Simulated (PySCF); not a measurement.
**SCS-MP2/aug-cc-pVTZ run of CO (carbon monoxide)**

Aim: the vertical ionisation energy of CO (carbon monoxide) at SCS-MP2/aug-cc-pVTZ, from 2 runs. The job is set up through a Python script.

The results are computed with PySCF 2.14.0.

2 further runs of the same task are left out: 2 set aside as unsound or not needed. Runs told in other sessions of the task aren't counted.

**Experimental background.**

From NIST CCCBDB, for the gas: vertical ionisation energy 14.01 eV.

The results are compared with them further down.

## Step 1: The molecule

CO: 2 atoms, total charge 0, spin state singlet. SMILES: `[C-]#[O+]`. The coordinates come from a PBE0-D4/def2-TZVP relaxation.

Bond lengths: C1–O2 1.123 Å.

## Step 2: The energy at SCS-MP2/aug-cc-pVTZ

calc.py

```python
from pyscf import gto, mp

mol = gto.M(
    atom='C 0.479900 -0.155100 0.247200; O -0.479900 0.155100 -0.247200',
    spin=0,
    charge=0,
    verbose=4,
    max_memory=1860,
    basis='aug-cc-pvtz',
)

myscf = mol.RHF()
myscf.conv_tol = 1e-10
myscf.kernel()
if not myscf.converged:
    myscf = myscf.newton().run(myscf.mo_coeff, myscf.mo_occ)

pt = mp.MP2(myscf, frozen=2).run()
etot = myscf.e_tot + 1.2 * pt.e_corr_os + pt.e_corr_ss / 3
print('E(%s) = %.9f' % ('SCS-MP2', etot))
```

On the command line:

```
OMP_NUM_THREADS=1 python calc.py
```

The log of the run:

```text
PySCF version 2.14.0

[INPUT] num. atoms = 2
[INPUT] num. electrons = 14
[INPUT] charge = 0
[INPUT] spin (= nelec alpha-beta = 2S) = 0
[INPUT] symmetry False subgroup None
[INPUT] Mole.unit = angstrom
[INPUT] Symbol           X                Y                Z      unit          X                Y                Z       unit  Magmom
[INPUT]  1 C      0.479900000000  -0.155100000000   0.247200000000 AA    0.906879567179  -0.293096521920   0.467140297992 Bohr   0.0
[INPUT]  2 O     -0.479900000000   0.155100000000  -0.247200000000 AA   -0.906879567179   0.293096521920  -0.467140297992 Bohr   0.0

nuclear repulsion = 22.6117833039058
number of shells = 26
number of NR pGTOs = 116
number of NR cGTOs = 92
basis = aug-cc-pvtz
ecp = {}

******** <class 'pyscf.scf.hf.RHF'> ********
method = RHF
initial guess = minao
damping factor = 0
level_shift factor = 0
DIIS = <class 'pyscf.scf.diis.CDIIS'>
diis_start_cycle = 1
diis_space = 8
diis_damp = 0
SCF conv_tol = 1e-10
SCF conv_tol_grad = None
SCF max_cycles = 50
direct_scf = True
direct_scf_tol = 1e-13
Set gradient conv threshold to 1e-05
Initial guess from minao.
init E= -112.86422846673
  HOMO = -0.363096716770182  LUMO = 0.0384503402783705  gap/eV = 10.92665
cycle= 1 E= -112.726351771809  delta_E= 0.138  |g|= 0.506  |ddm|= 1.04
  HOMO = -0.597058885888407  LUMO = 0.0613081848368995  gap/eV = 17.91508
cycle= 2 E= -112.750210776457  delta_E= -0.0239  |g|= 0.432  |ddm|= 0.388
  HOMO = -0.56229887339925  LUMO = 0.0679601613893179  gap/eV = 17.15022
cycle= 3 E= -112.781617191506  delta_E= -0.0314  |g|= 0.0374  |ddm|= 0.17
  HOMO = -0.552038178272465  LUMO = 0.0693268533787301  gap/eV = 16.90820
cycle= 4 E= -112.78195518455  delta_E= -0.000338  |g|= 0.00879  |ddm|= 0.0257
  HOMO = -0.554292718004081  LUMO = 0.0691957265479961  gap/eV = 16.96598
cycle= 5 E= -112.781980346074  delta_E= -2.52e-05  |g|= 0.00106  |ddm|= 0.00754
  HOMO = -0.554369764423221  LUMO = 0.0691646648980391  gap/eV = 16.96724
cycle= 6 E= -112.781980763344  delta_E= -4.17e-07  |g|= 0.00018  |ddm|= 0.00112
  HOMO = -0.554368050564511  LUMO = 0.0691599645417749  gap/eV = 16.96706
cycle= 7 E= -112.781980777579  delta_E= -1.42e-08  |g|= 5.1e-05  |ddm|= 0.000205
  HOMO = -0.554358008595553  LUMO = 0.0691585256450071  gap/eV = 16.96675
cycle= 8 E= -112.781980778491  delta_E= -9.12e-10  |g|= 9.46e-06  |ddm|= 4.87e-05
  HOMO = -0.554358123331145  LUMO = 0.0691584505083773  gap/eV = 16.96675
cycle= 9 E= -112.781980778523  delta_E= -3.22e-11  |g|= 1.83e-06  |ddm|= 9.44e-06
  HOMO = -0.554357962196336  LUMO = 0.0691584477822869  gap/eV = 16.96675
Extra cycle  E= -112.781980778524  delta_E= -1.11e-12  |g|= 8.02e-07  |ddm|= 1.54e-06
converged SCF energy = -112.781980778524

******** <class 'pyscf.mp.mp2.RMP2'> ********
nocc = 5, nmo = 90
frozen orbitals 2
E(RMP2) = -113.141888202353  E_corr = -0.359907423828276
E(SCS-RMP2) = -113.135140243606  E_corr = -0.353159465081861
E_corr(same-spin) = -0.0908416655908501
E_corr(oppo-spin) = -0.269065758237426
E(SCS-MP2) = -113.135140244
```

Wall time 2.4 s (1 thread of Arm Neoverse N1, shared host); peak memory 0.2 GiB.

## Step 3: The doublet cation, same level

run.py

```python
from pyscf import gto, mp

mol = gto.Mole()
mol.atom = '''
C        0.479900      -0.155100       0.247200
O       -0.479900       0.155100      -0.247200
'''
mol.spin = 1
mol.max_memory = 1860
mol.charge = 1
mol.basis = 'aug-cc-pvtz'
mol.verbose = 3
mol.build()

mf = mol.UHF()
mf.conv_tol = 1e-10
mf.kernel()
if not mf.converged:
    mf = mf.newton().run(mf.mo_coeff, mf.mo_occ)

pt = mp.MP2(mf, frozen=2).run()
etot = mf.e_tot + 1.2 * pt.e_corr_os + pt.e_corr_ss / 3
print('E = %.10f Eh' % etot)
```

On the command line:

```
OMP_NUM_THREADS=1 python run.py
```

The log of the run:

```text
converged SCF energy = -112.301853562247  <S^2> = 0.99112961  2S+1 = 2.2281199
E(UMP2) = -112.615912475271  E_corr = -0.314058913023259
E(SCS-UMP2) = -112.602556003785  E_corr = -0.300702441537354
E = -112.6025560038 Eh
```

It took 4.2 s on 1 thread of Arm Neoverse N1, shared host; peak memory 0.2 GiB.

## Step 4: Results

Level: SCS-MP2/aug-cc-pVTZ, 2 core orbitals frozen.

```
                                                                  quantity          value
                                                  singlet CO: total energy  -113.13514 Eh
                          singlet CO: dipole moment (Hartree–Fock density)         0.24 D
                           singlet CO: HOMO energy (Hartree–Fock orbitals)      -15.08 eV
                           singlet CO: LUMO energy (Hartree–Fock orbitals)        1.88 eV
                         singlet CO: HOMO–LUMO gap (Hartree–Fock orbitals)       16.97 eV
                   singlet CO: correlation energy (2 core orbitals frozen)     -353.2 mEh
                                              doublet cation: total energy  -112.60256 Eh
doublet cation: HOMO energy (Hartree–Fock orbitals) (highest over α and β)      -26.99 eV
 doublet cation: LUMO energy (Hartree–Fock orbitals) (lowest over α and β)      -11.03 eV
               doublet cation: correlation energy (2 core orbitals frozen)     -300.7 mEh
                         doublet cation: ⟨S²⟩ of the reference determinant          0.991
                        vertical ionisation energy (to the doublet cation)      14.492 eV
```

The vertical ionisation energy comes to 14.49 eV (334 kcal/mol). The measured vertical value is 14.01 eV (NIST CCCBDB): this level is 0.48 eV (3 %) too high. ⟨S²⟩ (doublet cation) is 0.99 where a pure doublet has 0.75: the reference is spin-contaminated.
